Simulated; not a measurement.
### Question
LiBr (rock salt, Fm-3m) is relaxed with LDA (plane waves, PAW). What lattice parameters of the conventional cell result?

### Answer
a = 5.310 Å.

### Question
Is it a metal or does it have a gap at this level?

### Answer
A gap of 5.14 eV.

Measured, for comparison: gap (eV) 7.60 [temperature not stated; as given in arXiv:2211.14644] against 5.14 (no spin–orbit coupling); a (Å) 5.459 [0 K or low temperature; as given in Klaus Doll, Hermann Stoll, Physical review. B, Condensed matter (1998), arXiv:cond-mat/9801031] against 5.310. The calculation is for a static lattice.

Symmetry was held in the LDA relaxation; phonons on a q-mesh show no instability. Spin–orbit coupling is left out wherever it is not named.

Potentials: the later of the program's two PAW sets.
